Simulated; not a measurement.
# HfO₂: computed property card

HfO2:
```
HfO2
1.0
    5.16188     0.00000     0.00000
    0.00000     5.21221     0.00000
   -0.89846     0.00000     5.27695
Hf O
4 8
Direct
  0.27574   0.45712   0.70839
  0.72426   0.54288   0.29161
  0.72426   0.95712   0.79161
  0.27574   0.04288   0.20839
  0.44918   0.74282   0.97664
  0.55082   0.25718   0.02336
  0.55082   0.24282   0.52336
  0.44918   0.75718   0.47664
  0.06709   0.32855   0.34852
  0.93291   0.67145   0.65148
  0.93291   0.82855   0.15148
  0.06709   0.17145   0.84852
```

Space group P2_1/c (No. 14); conventional cell a = 5.162 Å, b = 5.212 Å, c = 5.353 Å, α = 90.00°, β = 99.66°, γ = 90.00°.

Method: the unnamed program at the PBE level (PAW). The cell and atoms are relaxed at this level. Other levels are named where they apply.

**Cell and energy**

- Volume per atom = 11.83 Å³
- Density = 9.85 g/cm³
- Formation energy from the elements (no fitted shifts) = -3440 meV/atom

**Electronic structure**

Band gap: 4.04 eV (indirect)
Valence-band maximum: at Γ
Conduction-band minimum: at Y2 (k = 0.500, 0.000, 0.000 in fractions of the reciprocal vectors)
Smallest direct gap on the standard path: 4.13 eV
Electron effective mass: 1.1, 1.1, 4.5 mₑ (principal values)
Electron effective mass with spin–orbit coupling: 1.1, 1.1, 4.7 mₑ (principal values)
Hole effective mass: 1.7 along z (mₑ)
Hole effective mass with spin–orbit coupling: 1.7, 2.4, 8.0 mₑ (principal values)
Gap with spin–orbit coupling: 4.04 eV

Measured values beside these (the calculation is for a static lattice, so differences also hold thermal and zero-point effects unless the basis says static lattice):

```tsv
quantity	measured	PBE	basis and source
gap (eV)	5.70	4.04 (4.04 with spin–orbit coupling)	temperature not stated; as given in Kamal Choudhary, Qin Zhang, Andrew C.E. Reid et al., Scientific Data (2018), arXiv:1804.01032
```

The PBE relaxation kept the symmetry of its start. No spin polarisation was allowed. The references are the lowest solids computed at this level, not always the standard phases (solids in place of the gases). Scalar-relativistic: spin–orbit coupling is off unless named, which matters more the heavier the elements.

Potentials: the earlier of the program's two PAW sets.
